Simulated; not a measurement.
**C⁵⁺ in 1s1: an all-electron calculation**

Wanted: eigenvalues, radial structure and energy terms of the carbon ion C5+.

Program: a radial shooting solver on a logarithmic mesh, Libxc functionals. Level of theory: non-relativistic Kohn-Sham, LDA (Slater exchange, Perdew-Wang correlation), spin-polarised, spherical densities, point nucleus; open shells are filled with parallel spins first. These are calculated values, not measurements, unless marked.

### Step 1. What is computed

* element: carbon (Z = 6)
* charge: +5
* electrons: 1
* configuration: 1s1

The outer shells:

C⁵⁺
```
1s [↑ ]
```

In the logs a row gives level, spin channel, occupation and eigenvalue; Etot, Ekin, Encl (electron-nucleus), Eh (Hartree) and Exc are energies, all in hartree; err is the last residual, it the number of iterations.

### Step 2. The run

Settings of this run:

```text
Z 6
configuration 1s1
relativity non-relativistic
functional lda,pw
spin polarised
nucleus point
```

Standard output:

```text
1s      1   1.0000         -16.45513993
Etot -17.777578020490587
Ekin 17.747850163913487
Encl -35.74647998107996
Eh 1.8582673133655834
Exc -1.6372155166897011
err 1.3852942484146397e-09
it 11
```

### Step 3. Shells

Sizes of the orbitals, from the radial functions (bohr):

```
level  occupation  energy (eV)     <r>  outermost maximum (interpolated)  90 % within  nodes
1s up           1      -447.77  0.2525                             0.167        0.449      0
```

The radial density on a logarithmic grid:

```
r (bohr)  4πr²ρ (e/bohr)
 0.00837         0.05411
  0.0105         0.08258
  0.0132          0.1271
  0.0165          0.1912
  0.0208          0.2887
  0.0261          0.4243
  0.0329          0.6218
  0.0411          0.8813
  0.0515           1.219
  0.0649           1.649
  0.0812           2.123
   0.102           2.618
   0.128           3.011
   0.162           3.209
   0.202           3.095
   0.253           2.646
   0.319           1.920
   0.399           1.163
   0.503          0.5394
   0.629          0.1902
   0.794         0.04371
   0.993        0.006601
```

Slater integrals of the outer shells (eV):

```
integral  shells   value
      F0  1s, 1s  101.13
```

X-ray form factor f at sin θ/λ (1/Å): 0.05: 1.00, 0.15: 0.99, 0.25: 0.96, 0.4: 0.91, 0.6: 0.81, 1: 0.58, 1.5: 0.35.

### Step 4. Results

| quantity | value |
| --- | --- |
| total energy | -17.77758 hartree |
| exchange-correlation share of it | 9.21 % |
| −T/E | 0.9983 |
| highest occupied level | 1s up, -447.77 eV |
| most extended occupied level | 1s up, <r> = 0.253 bohr |
| radius at density 0.001 e/bohr³ | 0.939 bohr |
| maxima of the radial density | 1 |
| ionisation energy, NIST | 489.99 (theory) eV |

1 principal shells are occupied and 1 maxima appear in the radial density. −T/E = 0.9983, near the virial value of 1. The top level binds by 447.77 eV, 91 % of the NIST ionisation energy of 489.99 eV. 

Run time: the run behind this took 0.02 s of wall time on one thread (processor not recorded).
